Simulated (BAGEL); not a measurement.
**HF/3-21G (density fitting with qzvpp-jkfit) run of C3H8 (propane)**

What is the vertical ionisation energy of C3H8 (propane) at HF/3-21G (density fitting with qzvpp-jkfit)? 

Program for the calculation: BAGEL 1.2.2.

**Measured values to compare with.**

NIST CCCBDB quotes, for the gas: dipole moment 0.08 D.

The runs below are set against these values where they give the same quantity.

## Step 1: Starting point

C3H8: 11 atoms, total charge 0, spin state singlet. SMILES: `CCC`. Geometry: relaxed at PBE0-D4/def2-TZVP.

Bond lengths: C1–C2 1.519 Å, C2–C3 1.519 Å, C1–H4 1.094 Å, C1–H5 1.094 Å, C1–H6 1.093 Å, C2–H7 1.095 Å, C2–H8 1.095 Å, C3–H9 1.093 Å, C3–H10 1.094 Å, C3–H11 1.094 Å. Some angles: C1–C2–C3 112.7°, C1–C2–H7 109.5°, C1–C2–H8 109.5°, C3–C2–H7 109.5°, C3–C2–H8 109.5°, C2–C1–H4 111.1°, C2–C1–H5 111.1°, C2–C1–H6 111.7°, C2–C3–H9 111.7°, C2–C3–H10 111.0°.

## Step 2: The energy at HF/3-21G (density fitting with qzvpp-jkfit)

File hf.json:

```json
{ "bagel": [

{
  "title": "molecule",
  "basis": "3-21g",
  "df_basis": "qzvpp-jkfit",
  "angstrom": true,
  "geometry": [
    { "atom": "C", "xyz": [      -0.832500,       0.724300,      -0.658500 ] },
    { "atom": "C", "xyz": [      -0.124000,       0.185100,       0.572600 ] },
    { "atom": "C", "xyz": [       0.924300,      -0.861400,       0.234500 ] },
    { "atom": "H", "xyz": [      -1.340400,      -0.077400,      -1.202300 ] },
    { "atom": "H", "xyz": [      -0.122300,       1.189000,      -1.348600 ] },
    { "atom": "H", "xyz": [      -1.581700,       1.475200,      -0.396800 ] },
    { "atom": "H", "xyz": [       0.347000,       1.012100,       1.114700 ] },
    { "atom": "H", "xyz": [      -0.861000,      -0.244700,       1.259400 ] },
    { "atom": "H", "xyz": [       1.423000,      -1.237800,       1.130800 ] },
    { "atom": "H", "xyz": [       1.692700,      -0.448800,      -0.425700 ] },
    { "atom": "H", "xyz": [       0.475000,      -1.715700,      -0.280200 ] }
  ]
},

{ "title": "hf" },

{ "title": "print", "file": "orbitals.molden", "orbitals": true }

]}
```

On the command line:

```sh
$ BAGEL_NUM_THREADS=1 BAGEL hf.json > hf.out
```

What it wrote:

```text
* using 1 threads per process

  ===============================================================
  ===============================================================

  *** Geometry ***

  { "atom" : "C", "xyz" : [     -1.573197,      1.368729,     -1.244385 ] },
  { "atom" : "C", "xyz" : [     -0.234326,      0.349788,      1.082057 ] },
  { "atom" : "C", "xyz" : [      1.746674,     -1.627810,      0.443141 ] },
  { "atom" : "H", "xyz" : [     -2.532989,     -0.146265,     -2.272018 ] },
  { "atom" : "H", "xyz" : [     -0.231114,      2.246884,     -2.548485 ] },
  { "atom" : "H", "xyz" : [     -2.988980,      2.787724,     -0.749843 ] },
  { "atom" : "H", "xyz" : [      0.655735,      1.912592,      2.106478 ] },
  { "atom" : "H", "xyz" : [     -1.627054,     -0.462416,      2.379921 ] },
  { "atom" : "H", "xyz" : [      2.689080,     -2.339103,      2.136902 ] },
  { "atom" : "H", "xyz" : [      3.198739,     -0.848109,     -0.804456 ] },
  { "atom" : "H", "xyz" : [      0.897620,     -3.242203,     -0.529501 ] },

  Number of auxiliary basis functions:      369

  Since a DF basis is specified, we compute 2- and 3-index integrals:
    o Being stored without compression. Storage requirement is 0.005 GB

  Number of basis functions:       43
  Number of electrons      :       26

    * METHOD: MOLECULE                             0.10

  *** RHF ***

  === Nuclear Repulsion ===
    82.7890005473

      * DIIS with orbital gradients will be used.

  === RHF iteration (3-21g) ===
      0       -117.55002594          0.02104360           0.01
      1       -117.60638393          0.00545342           0.01
      2       -117.61189931          0.00187453           0.01
      3       -117.61238439          0.00009414           0.01
      4       -117.61238676          0.00003353           0.01
      5       -117.61238696          0.00000331           0.01
      6       -117.61238696          0.00000106           0.01
      7       -117.61238696          0.00000011           0.01
      8       -117.61238696          0.00000002           0.01
      9       -117.61238696          0.00000001           0.01
    * SCF iteration converged.

    * Permanent dipole moment:
           (    0.003283,    -0.004873,    -0.015012) a.u.

    * METHOD: HF                                   0.20

    * METHOD: PRINT                                0.01

  ===============================================================
```

It took 0.42 s on 1 thread of Arm Neoverse V1, shared host.

## Step 3: The doublet cation at the same level

File calc.json:

```json
{ "bagel" : [

{
  "title" : "molecule",
  "basis" : "3-21g",
  "df_basis" : "qzvpp-jkfit",
  "angstrom" : true,
  "geometry" : [
    { "atom" : "C", "xyz" : [   -0.832500,    0.724300,   -0.658500 ] },
    { "atom" : "C", "xyz" : [   -0.124000,    0.185100,    0.572600 ] },
    { "atom" : "C", "xyz" : [    0.924300,   -0.861400,    0.234500 ] },
    { "atom" : "H", "xyz" : [   -1.340400,   -0.077400,   -1.202300 ] },
    { "atom" : "H", "xyz" : [   -0.122300,    1.189000,   -1.348600 ] },
    { "atom" : "H", "xyz" : [   -1.581700,    1.475200,   -0.396800 ] },
    { "atom" : "H", "xyz" : [    0.347000,    1.012100,    1.114700 ] },
    { "atom" : "H", "xyz" : [   -0.861000,   -0.244700,    1.259400 ] },
    { "atom" : "H", "xyz" : [    1.423000,   -1.237800,    1.130800 ] },
    { "atom" : "H", "xyz" : [    1.692700,   -0.448800,   -0.425700 ] },
    { "atom" : "H", "xyz" : [    0.475000,   -1.715700,   -0.280200 ] }
  ]
},
{ "title" : "uhf", "charge" : 1, "nopen" : 1 },
{ "title" : "print", "file" : "orbitals.molden", "orbitals" : true }

]}
```

On the command line:

```sh
$ BAGEL_NUM_THREADS=1 BAGEL calc.json > calc.out
```

What it wrote:

```text
* using 1 threads per process

  ===============================================================
  ===============================================================

  *** Geometry ***

  { "atom" : "C", "xyz" : [     -1.573197,      1.368729,     -1.244385 ] },
  { "atom" : "C", "xyz" : [     -0.234326,      0.349788,      1.082057 ] },
  { "atom" : "C", "xyz" : [      1.746674,     -1.627810,      0.443141 ] },
  { "atom" : "H", "xyz" : [     -2.532989,     -0.146265,     -2.272018 ] },
  { "atom" : "H", "xyz" : [     -0.231114,      2.246884,     -2.548485 ] },
  { "atom" : "H", "xyz" : [     -2.988980,      2.787724,     -0.749843 ] },
  { "atom" : "H", "xyz" : [      0.655735,      1.912592,      2.106478 ] },
  { "atom" : "H", "xyz" : [     -1.627054,     -0.462416,      2.379921 ] },
  { "atom" : "H", "xyz" : [      2.689080,     -2.339103,      2.136902 ] },
  { "atom" : "H", "xyz" : [      3.198739,     -0.848109,     -0.804456 ] },
  { "atom" : "H", "xyz" : [      0.897620,     -3.242203,     -0.529501 ] },

  Number of auxiliary basis functions:      369

  Since a DF basis is specified, we compute 2- and 3-index integrals:
    o Being stored without compression. Storage requirement is 0.005 GB

  Number of basis functions:       43
  Number of electrons      :       26

    * METHOD: MOLECULE                             0.10

  *** Open-shell HF ***

  === Nuclear Repulsion ===
    82.7890005473

      * DIIS with orbital gradients will be used.

  === UHF iteration (3-21g) ===
      0       -117.12403868          0.03385045           0.03
      1       -117.17629628          0.00857879           0.03
      2       -117.18081801          0.00390772           0.03
      3       -117.18190594          0.00182087           0.03
      4       -117.18265860          0.00126120           0.03
      5       -117.18333760          0.00035582           0.03
      6       -117.18337708          0.00008195           0.03
      7       -117.18338433          0.00003579           0.03
      8       -117.18338706          0.00001569           0.03
      9       -117.18338778          0.00000674           0.03
     10       -117.18338791          0.00000213           0.03
     11       -117.18338793          0.00000105           0.03
     12       -117.18338793          0.00000066           0.03
     13       -117.18338793          0.00000043           0.03
     14       -117.18338793          0.00000038           0.03
     15       -117.18338793          0.00000038           0.03
     16       -117.18338793          0.00000038           0.03
     17       -117.18338793          0.00000037           0.03
     18       -117.18338793          0.00000033           0.03
     19       -117.18338793          0.00000020           0.03
     20       -117.18338793          0.00000017           0.03
     21       -117.18338793          0.00000016           0.03
     22       -117.18338793          0.00000014           0.03
     23       -117.18338793          0.00000013           0.03
     24       -117.18338793          0.00000011           0.03
     25       -117.18338793          0.00000009           0.03
     26       -117.18338793          0.00000006           0.03
     27       -117.18338793          0.00000004           0.03
     28       -117.18338793          0.00000004           0.03
     29       -117.18338793          0.00000004           0.03
     30       -117.18338793          0.00000004           0.03
     31       -117.18338793          0.00000004           0.03
     32       -117.18338793          0.00000004           0.03
     33       -117.18338793          0.00000004           0.03
     34       -117.18338793          0.00000004           0.03
     35       -117.18338793          0.00000004           0.03
     36       -117.18338793          0.00000004           0.03
     37       -117.18338793          0.00000004           0.03
     38       -117.18338793          0.00000003           0.03
     39       -117.18338793          0.00000002           0.03
     40       -117.18338793          0.00000001           0.03
     41       -117.18338793          0.00000001           0.03
     42       -117.18338793          0.00000001           0.03
     43       -117.18338793          0.00000001           0.03
    * SCF iteration converged.

    * S^2 (UHF) is 0.7625

    * Permanent dipole moment:
           (    0.102564,    -0.153253,    -0.474416) a.u.

    * METHOD: UHF                                  1.29

    * METHOD: PRINT                                0.01

  ===============================================================
```

Run time: 1.5 s. Hardware: 1 thread of Arm Neoverse V1, shared host.

## Step 4: Outcome

Level: HF/3-21G (density fitting with qzvpp-jkfit).

| quantity | value |
| --- | --- |
| singlet C3H8: total energy | -117.61239 Eh |
| singlet C3H8: dipole moment | 0.04 D |
| singlet C3H8: HOMO energy | -12.53 eV |
| singlet C3H8: LUMO energy | 7.25 eV |
| singlet C3H8: HOMO–LUMO gap | 19.78 eV |
| doublet cation: total energy | -117.18339 Eh |
| doublet cation: ⟨S²⟩ | 0.762 |
| vertical ionisation energy (to the doublet cation) | 11.674 eV |

What this shows: The vertical ionisation energy comes to 11.67 eV (269 kcal/mol). The negative HOMO energy of the first species, 12.53 eV, lies 0.85 eV above that difference. At HF/3-21G: The measured dipole moment is 0.08 D (NIST CCCBDB); the computed value is 0.04 D (49 %) too low.
